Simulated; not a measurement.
System: Si$_{2}$H$_{6}$, charge 0, singlet. Si2H6 (SMILES [SiH3][SiH3]).
B3LYP-D3(BJ)/def2-TZVP minimum from the program:
```
Si
H 1 1.4832
H 1 1.4832 2 108.63
H 1 1.4832 2 108.63 3 118.00
Si 1 2.3443 2 110.30 4 121.00
H 5 1.4832 1 110.30 2 180.00
H 5 1.4832 6 108.63 1 -121.00
H 5 1.4832 6 108.63 7 -118.00
```

Total energies in hartree. Open shells are spin-unrestricted; no spin-orbit coupling. Cores are frozen in correlated methods. No relativity. For partners of very few electrons the exact lower level stands in for a higher one.

| species | HF/cc-pV(T+d)Z | CCSD(T)/cc-pV(T+d)Z | HF/cc-pV(Q+d)Z | CCSD(T)/cc-pV(Q+d)Z | CCSD(T)/cc-pV(D+d)Z | CCSDT(Q)/cc-pV(D+d)Z |
|---|---|---|---|---|---|---|
| 1: Si2H6 (silylsilane, SMILES [SiH3][SiH3]) | -581.37602 | -581.69968 | -581.38319 | -581.72298 | -581.62335 | -581.62479 |
| 2: Si (triplet) | -288.85649 | -288.93344 | -288.85845 | -288.93781 | -288.91643 | -288.91690 |
| 3: H (doublet) | -0.49981 | -0.49981 | -0.49995 | -0.49995 | -0.49928 | -0.49928 |

Question: Work out the enthalpy of formation at 298 K (by atomisation, with harmonic B3LYP-D3(BJ) thermal terms and the atoms' measured values of the G2/97 table; no spin-orbit terms) in kcal/mol: take Hartree-Fock from cc-pV(Q+d)Z, extrapolate the CCSD(T) correlation energy as X^-3 (X = 3, 4), and add CCSDT(Q) - CCSD(T) in cc-pV(D+d)Z. The further terms named in the bracket sum to +0.87629 hartree. 1 hartree = 627.51 kcal/mol.

Answer: 
Species 1: correlation (64·(-0.33979) - 27·(-0.32366))/37 = -0.35156; step -0.00144; E1 = -581.38319 + (-0.35156) + (-0.00144) = -581.73619
Species 2: correlation (64·(-0.07936) - 27·(-0.07695))/37 = -0.08112; step -0.00047; E2 = -288.85845 + (-0.08112) + (-0.00047) = -288.94004
Species 3: correlation (64·(0.00000) - 27·(0.00000))/37 = 0.00000; step +0.00000; E3 = -0.49995 + (0.00000) + (+0.00000) = -0.49995
+1·E1 -2·E2 -6·E3 +0.87629 = 0.01988 hartree = 12.5 kcal/mol. Measured: 19.1 kcal/mol, 79.9 kJ/mol (G2/97 table in ASE (Curtiss et al.)); atomic spin-orbit terms, which the calculations lack, would raise the computed values. The composite differs from it by -6.6 kcal/mol; core, relativistic and spin-orbit terms are not in it. Disilane is a closed-shell molecule with a single, staggered conformer, so another state or conformer does not explain the gap. The measured heat of formation of the silicon atom, which enters twice, is itself uncertain and may account for part of it, as may the measured value for disilane.
